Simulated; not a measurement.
We consider chalcopyrite AgAlS₂, described by PBE0+SOC (plane waves, PAW).

Numerical settings: plane-wave cutoff 460 eV, 6×6×6 k mesh, Fermi–Dirac smearing 0.01 eV, PAW data made under PBE.

Cell (measured lattice):

```yaml
crystal:
  lattice:
    - [-2.86000, 2.86000, 5.06500]
    - [2.86000, -2.86000, 5.06500]
    - [2.86000, 2.86000, -5.06500]
  atoms:
    - { symbol: Al, position: [0.50000, 0.50000, 0.00000] }
    - { symbol: Al, position: [0.25000, 0.75000, 0.50000] }
    - { symbol: Ag, position: [0.00000, 0.00000, 0.00000] }
    - { symbol: Ag, position: [0.75000, 0.25000, 0.50000] }
    - { symbol: S, position: [0.87500, 0.83722, 0.46222] }
    - { symbol: S, position: [0.16278, 0.62500, 0.03778] }
    - { symbol: S, position: [0.37500, 0.41278, 0.53778] }
    - { symbol: S, position: [0.58722, 0.12500, 0.96222] }
```

Problem. Give the computed band gap.

Solution. 
- band gap = 3.80 eV (direct)

Measured, for comparison: band gap 3.6 eV (temperature not stated, no zero-point or thermal correction, direct or pseudo-direct at Γ; as tabulated in Ghosh et al. (2024), arXiv:2401.16805).

Note: cell and atoms aren't relaxed at this level (largest force component 0.44 eV/Å, pressure 1.6 GPa).

The computed numbers hold no vibrational or temperature effects.
